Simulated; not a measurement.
## Data sheet: ZnGeAs$_{2}$ (DFT)

ZnGeAs2:
```yaml
crystal:
  lattice:
    - [-2.83651, 2.83651, 5.60022]
    - [2.83651, -2.83651, 5.60022]
    - [2.83651, 2.83651, -5.60022]
  atoms:
    - { symbol: As, position: [0.37500, 0.37603, 0.50103] }
    - { symbol: As, position: [0.62397, 0.12500, 0.99897] }
    - { symbol: As, position: [0.87500, 0.87397, 0.49897] }
    - { symbol: As, position: [0.12603, 0.62500, 0.00103] }
    - { symbol: Ge, position: [0.50000, 0.50000, 0.00000] }
    - { symbol: Ge, position: [0.25000, 0.75000, 0.50000] }
    - { symbol: Zn, position: [0.00000, 0.00000, 0.00000] }
    - { symbol: Zn, position: [0.75000, 0.25000, 0.50000] }
```

Space group I-42d (No. 122), chalcopyrite; conventional cell a = b = 5.673 Å, c = 11.200 Å, α = β = γ = 90.00°.

Method: r²SCAN in a plane-wave PAW code. The cell and atoms are relaxed at this level. Other levels are named where they apply.

### Cell and energy

```yaml
volume_per_atom: 22.53 Å³
density: 5.30 g/cm³
```

### Electronic structure

```yaml
band_gap: 0.60 eV (direct)
valence_band_maximum: at Γ
conduction_band_minimum: at Γ
electron_effective_mass: 0.038, 0.043, 0.043 mₑ (principal values)
Electron effective mass with spin–orbit coupling: 0.037, 0.042, 0.042 mₑ (principal values)
hole_effective_mass: 0.038, 0.32, 0.32 mₑ (principal values)
HSE06 gap on the r²SCAN cell: 1.04 eV
Gap with spin–orbit coupling: 0.53 eV
```

### Mechanics

```yaml
Bulk modulus (Birch–Murnaghan fit): 69.7 GPa
Pressure derivative B′: 4.6
```

### Charges

```yaml
bader_charges: As -0.55, Ge +0.53, Zn +0.57 e
```

Measured values beside these (the calculation is for a static lattice, so differences also hold thermal and zero-point effects unless the basis says static lattice):

| quantity | measured | r²SCAN | basis and source |
|---|---|---|---|
| gap (eV) | 1.15 | 0.60 (0.53 with spin–orbit coupling); HSE06 1.04 | direct; temperature not stated; sources disagree; as given in Sergey N. Rashkeev, Sukit Limpijumnong, Walter R. L. Lambrecht, Physical review. B, Condensed matter (1999), arXiv:cond-mat/9809378 |

The workflow started from an entry of the Crystallography Open Database (COD). Its standing as an ambient phase is unchecked. The cell was relaxed with r²SCAN under the symmetry of its start; its stability against distortions is not shown here. Scalar-relativistic: spin–orbit coupling is off unless named, which matters more the heavier the elements.

Potentials: the later of the program's two PAW sets.
